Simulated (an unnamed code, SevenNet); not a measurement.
For diamond, the machine-learned potential SevenNet-0 (trained on PBE and PBE+U data) gives:

```
Property                          Value
------------------------------  -------
equilibrium lattice constant a  3.571 Å
elastic constant C11            643 GPa
elastic constant C44            354 GPa
polycrystal shear modulus       275 GPa
```

Question: What does PBE0 (PAW; the unnamed code) give for the same quantities?

Answer: 
- lattice constant a: 3.545 Å (shrinks by 0.7 %)
- elastic constant C11: 1138 GPa (goes up by 77 %)
- elastic constant C44: 609 GPa (rises by 72 %)
- Voigt–Reuss–Hill shear modulus: 563 GPa (roughly doubles)

For comparison: lattice constant a 3.553 Å (measured, static lattice: zero-point anharmonic expansion removed, our sources range from 3.543 to 3.555; as tabulated in Mejia-Rodriguez and Trickey (2018), arXiv:1807.09216); elastic constant C11 1081 GPa (measured, low temperature, zero-point motion not removed; as tabulated in Tanner et al. (2021), arXiv:2110.11888); elastic constant C44 579 GPa (measured, low temperature, zero-point motion not removed; as tabulated in Tanner et al. (2021), arXiv:2110.11888).

Changes are worked out from the printed values.

Unless a cell is named, each level is at its own relaxed cell (SevenNet-0 5.69, PBE0 5.57 Å³/atom).

The unnamed code's density-functional and Hartree–Fock values are scalar-relativistic unless marked +SOC, with PAW data made under PBE.
